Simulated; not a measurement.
# BNH (quartet): wave-function methods side by side at distance N2–H3 = 0.832 Å, 6-31G, part 2 of 2

Gaussian basis; 6-31G, core rule «outside noble gas», up to 2 orbitals frozen. Earlier steps stand in the parts before.

## Step 11: CASSCF and NEVPT2, 5 electrons in 5 orbitals

File in.yaml:

```yaml
crystal:
  periodic: [false, false, false]
  atoms:
    - {symbol: B, position_ang: [0.000000, 0.086478, 0.859974]}
    - {symbol: N, position_ang: [0.000000, -0.110891, -0.591728]}
    - {symbol: H, position_ang: [0.000000, 0.613440, -1.001078]}
basis:
  gaussian: {orbitals: 6-31G}
magnetization: {spin_polarized: false, initial_magnetization: 3}
correlation: {method: sc_nevpt2, electrons: outside_noble_gas, active_space: {window: {electrons: 5, orbitals: 5}}}
```

Run with:

```console
> dft run in.yaml --threads 1 --pin off --events-out ev --progress --plain --max-ram 2393MiB
```

The log of the run (excerpt; [...] marks lines left out):

```text
Functional definition: HF
  name "HF"
  cite "Fock, Z. Phys. 61, 126 (1930) doi:10.1007/BF01340294"
  parent pbe
[...]
290 factors; integrals over basis functions are off by at most 2.5e-4 eV
[...]
mean field -2161.99930064 eV, -79.4520088429 hartree, gradient 4.0e-6 eV, S^2 3.750000; 14 other end points of the search recorded, 0 dependent functions left out
reference -2161.99900992 eV, -79.4519981591 hartree; 8, 5 occupied and 12, 15 virtual orbitals, 290 factors
state -2162.43249578 eV, -79.4679284706 hartree
state -2162.43249578 eV, -79.4679284706 hartree; corrected -2164.66215912 eV, -79.5498670870 hartree
Total energy: -2164.66215912 eV, -79.5498670870 hartree
```

Run time: 0.9 s. Hardware: 1 thread of Arm Neoverse V1, shared host.

From the report: 25 determinants; active occupations 1.98, 1.00, 1.00, 1.00, 0.02.

## Step 12: CASSCF and MRCISD+Q, 9 electrons in 9 orbitals

in.yaml, as its differences from that of step 11:

```diff
@@ -9,2 +9,2 @@
 magnetization: {spin_polarized: false, initial_magnetization: 3}
-correlation: {method: sc_nevpt2, electrons: outside_noble_gas, active_space: {window: {electrons: 5, orbitals: 5}}}
+correlation: {method: fic_mrcisd_q, electrons: outside_noble_gas, active_space: {window: {electrons: 9, orbitals: 9}, shells: [{species: B, l: s, shell: 2}, {species: B, l: p, shell: 2}, {species: H, l: s, shell: 1}, {species: "N", l: s, shell: 2}, {species: "N", l: p, shell: 2}]}}
```

Same command.

The log of the run (excerpt; [...] marks lines left out):

```text
Functional definition: HF
  name "HF"
  cite "Fock, Z. Phys. 61, 126 (1930) doi:10.1007/BF01340294"
  parent pbe
[...]
459 factors; integrals over basis functions are off by at most 1.2e-7 eV
[...]
mean field -2161.99933769 eV, -79.4520102044 hartree, gradient 4.1e-6 eV, S^2 3.750000; 14 other end points of the search recorded, 0 dependent functions left out
reference -2161.99933769 eV, -79.4520102044 hartree; 8, 5 occupied and 12, 15 virtual orbitals, 459 factors
state -2163.84665170 eV, -79.5198977421 hartree
contracted CI cycle   1: correlation 0.00000000 eV, 0.0000000000 hartree, residual 8.74e0 eV
contracted CI cycle   2: correlation -1.15798271 eV, -0.0425550795 hartree, residual 1.94e0 eV
contracted CI cycle   3: correlation -1.21853592 eV, -0.0447803691 hartree, residual 4.94e-1 eV
contracted CI cycle   4: correlation -1.22259710 eV, -0.0449296148 hartree, residual 1.48e-1 eV
contracted CI cycle   5: correlation -1.22294595 eV, -0.0449424348 hartree, residual 4.11e-2 eV
contracted CI cycle   6: correlation -1.22297312 eV, -0.0449434332 hartree, residual 1.19e-2 eV
contracted CI cycle   7: correlation -1.22297535 eV, -0.0449435153 hartree, residual 3.50e-3 eV
contracted CI cycle   8: correlation -1.22297557 eV, -0.0449435231 hartree, residual 1.07e-3 eV
state -2163.84665170 eV, -79.5198977421 hartree; corrected -2165.09799663 eV, -79.5658838200 hartree
Total energy: -2165.09799663 eV, -79.5658838200 hartree
Checks for a lower state left out: starts, orbital_swaps
```

It took 4.4 s on 1 thread of Arm Neoverse V1, shared host; peak memory 0.42 GiB.

From the report: 7,056 determinants; active occupations 1.99, 1.98, 1.97, 1.00, 1.00, 1.00, 0.03, 0.02, 0.01.

## Step 13: CASSCF and NEVPT2, 9 electrons in 9 orbitals

File in.yaml:

```yaml
crystal:
  periodic: [false, false, false]
  atoms:
    - {symbol: B, position_ang: [0.000000, 0.086478, 0.859974]}
    - {symbol: N, position_ang: [0.000000, -0.110891, -0.591728]}
    - {symbol: H, position_ang: [0.000000, 0.613440, -1.001078]}
basis:
  gaussian: {orbitals: 6-31G}
magnetization: {spin_polarized: false, initial_magnetization: 3}
correlation: {method: sc_nevpt2, electrons: outside_noble_gas, active_space: {window: {electrons: 9, orbitals: 9}, shells: [{species: B, l: s, shell: 2}, {species: B, l: p, shell: 2}, {species: H, l: s, shell: 1}, {species: "N", l: s, shell: 2}, {species: "N", l: p, shell: 2}]}}
```

Launched as before.

The log of the run (excerpt; [...] marks lines left out):

```text
Functional definition: HF
  name "HF"
  cite "Fock, Z. Phys. 61, 126 (1930) doi:10.1007/BF01340294"
  parent pbe
[...]
459 factors; integrals over basis functions are off by at most 1.2e-7 eV
[...]
mean field -2161.99933769 eV, -79.4520102044 hartree, gradient 4.1e-6 eV, S^2 3.750000; 14 other end points of the search recorded, 0 dependent functions left out
reference -2161.99933769 eV, -79.4520102044 hartree; 8, 5 occupied and 12, 15 virtual orbitals, 459 factors
state -2163.84665170 eV, -79.5198977421 hartree
state -2163.84665170 eV, -79.5198977421 hartree; corrected -2164.77349579 eV, -79.5539586343 hartree
Total energy: -2164.77349579 eV, -79.5539586343 hartree
Checks for a lower state left out: starts, orbital_swaps
```

Run time: 2.3 s. Hardware: 1 thread of Arm Neoverse V1, shared host.

From the report: 7,056 determinants; active occupations 1.99, 1.98, 1.97, 1.00, 1.00, 1.00, 0.03, 0.02, 0.01.

## Step 14: Full CI

File in.yaml:

```yaml
crystal:
  periodic: [false, false, false]
  atoms:
    - {symbol: B, position_ang: [0.000000, 0.086478, 0.859974]}
    - {symbol: N, position_ang: [0.000000, -0.110891, -0.591728]}
    - {symbol: H, position_ang: [0.000000, 0.613440, -1.001078]}
basis:
  gaussian: {orbitals: 6-31G}
magnetization: {spin_polarized: false, initial_magnetization: 3}
correlation: {method: fci, electrons: outside_noble_gas}
```

Same command.

The log of the run (excerpt; [...] marks lines left out):

```text
Functional definition: HF
  name "HF"
  cite "Fock, Z. Phys. 61, 126 (1930) doi:10.1007/BF01340294"
  parent pbe
[...]
459 factors; integrals over basis functions are off by at most 1.2e-7 eV
[...]
mean field -2161.99933769 eV, -79.4520102044 hartree, gradient 1.2e-7 eV, S^2 3.750000; 14 other end points of the search recorded, 0 dependent functions left out
[...]
determinant -2161.99904715 eV, -79.4519995270 hartree, with singles and doubles -2165.06587049 eV, -79.5647032063 hartree
determinant -2161.73356070 eV, -79.4422430803 hartree, with singles and doubles -2164.81640446 eV, -79.5555354986 hartree
determinant -2161.42516232 eV, -79.4309096487 hartree, with singles and doubles -2164.63446829 eV, -79.5488494676 hartree
determinant -2161.99904715 eV, -79.4519995270 hartree, with singles and doubles -2165.06845854 eV, -79.5647983152 hartree
determinant -2161.73356070 eV, -79.4422430803 hartree, with singles and doubles -2164.84969458 eV, -79.5567588881 hartree
determinant -2161.42516232 eV, -79.4309096487 hartree, with singles and doubles -2164.68730033 eV, -79.5507910092 hartree
2 core orbitals not correlated: weight in the atoms' cores, before any rotation towards them, 1.000 or more for the frozen orbitals, at most 0.000 for the correlated occupied ones
reference -2161.99904715 eV, -79.4519995270 hartree; 6, 3 occupied and 12, 15 virtual orbitals, 459 factors
state -2165.15073287 eV, -79.5678218412 hartree
Total energy: -2165.15073287 eV, -79.5678218412 hartree
```

Run time: 1.7 min. Hardware: 1 thread of Arm Neoverse V1, shared host; peak memory 0.99 GiB.

From the report: 7,588,672 determinants, symmetry A''.

## Step 15: Natural occupations

Natural occupations of the FCI state about the gap (report; correlated orbitals 1 to 10): 1.983, 1.971, 1.956, 0.996, 0.996, 0.991, 0.030, 0.025, 0.017, 0.014. The count of effectively unpaired electrons, Σ n²(2 − n)², is 3.02; a single determinant of this spin has 3.

## Step 16: The ladder

The yardstick is full CI for this spin, exact in this basis with these frozen cores. Rows without a time come out of other runs: HF, MP2 and CCSD of CCSD(T), CCSDT of CCSDT(Q), CASSCF and MRCISD of the multireference runs.

Differences are taken before rounding.

| method | energy from the lowest RHF (meV) | from FCI (meV) | time |
| --- | --- | --- | --- |
| RHF | 0.0 | +3151.4 |  |
| UHF | -50.3 | +3101.1 |  |
| RMP2 | -2613.9 | +537.5 |  |
| UMP2 | -2621.6 | +529.8 |  |
| CISD | -2977.6 | +173.9 | 0.63 s |
| RCCSD | -3070.7 | +80.7 |  |
| UCCSD | -3072.3 | +79.1 |  |
| RCCSD(T) | -3130.7 | +20.7 | 1 s |
| UCCSD(T) | -3131.5 | +19.9 | 0.96 s |
| BCCD(T) | -3129.6 | +21.8 | 1.2 s |
| RCCSDT | -3146.3 | +5.1 |  |
| UCCSDT | -3146.8 | +4.7 |  |
| RCCSDT(Q) | -3151.1 | +0.3 | 3.4 s |
| UCCSDT(Q) | -3152.2 | -0.8 | 3.2 s |
| RCCSDTQ | -3151.4 | 0.0 | 91 s |
| CASSCF pair | -433.2 | +2718.2 |  |
| NEVPT2 pair | -2662.9 | +488.6 | 0.9 s |
| MRCISD pair | -2987.9 | +163.5 |  |
| MRCISD+Q pair | -3110.4 | +41.1 | 1.1 s |
| CASSCF valence | -1847.4 | +1304.1 |  |
| NEVPT2 valence | -2774.2 | +377.2 | 2.3 s |
| MRCISD valence | -3070.3 | +81.1 |  |
| MRCISD+Q valence | -3098.7 | +52.7 | 4.4 s |
| FCI | -3151.4 | 0 | 1.7 min |

Among the levels timed on like hardware and quicker than the yardstick, those that no quicker one beats, quickest first: CISD (0.63 s, +173.9 meV); UCCSD(T) (0.96 s, +19.9 meV); UCCSDT(Q) (3.2 s, -0.8 meV); RCCSDT(Q) (3.4 s, +0.3 meV); RCCSDTQ (91 s, 0.0 meV).

## Step 17: Results

This closing draws on all 2 parts.

| quantity | value |
| --- | --- |
| FCI below the RHF energy | -3.1514 eV |
| RMP2 from FCI | +537.5 meV |
| UMP2 from FCI | +529.8 meV |
| RCCSD from FCI | +80.7 meV |
| RCCSD(T) from FCI | +20.7 meV |
| UCCSD(T) from FCI | +19.9 meV |
| RCCSDT(Q) from FCI | +0.3 meV |
| UCCSDT(Q) from FCI | -0.8 meV |
| NEVPT2 pair from FCI | +488.6 meV |
| MRCISD+Q pair from FCI | +41.1 meV |
| NEVPT2 valence from FCI | +377.2 meV |
| levels within 1 kcal/mol (43 meV) | RCCSD(T), UCCSD(T), BCCD(T), RCCSDT, UCCSDT, RCCSDT(Q), UCCSDT(Q), RCCSDTQ, MRCISD+Q pair |
| T1 diagnostic | 0.026 |
| effectively unpaired electrons | 3.02 |

**Reading.** RCCSD(T) lands +20.7 meV from the yardstick (0.7 % of the correlation energy). One determinant dominates. Of the multireference levels listed MRCISD+Q pair comes nearest in total energy (+41.1 meV), which doesn't show that its space is the better one. These misses are within one basis, not against nature; the frozen cores of restricted and unrestricted runs differ, which can shift their rows.

RCCSDTQ reaches 0.0 meV from the reference in 91 s, where FCI took 1.7 min; the quickest level in the cost chart, CISD, takes 0.63 s and misses by 173.9 meV.
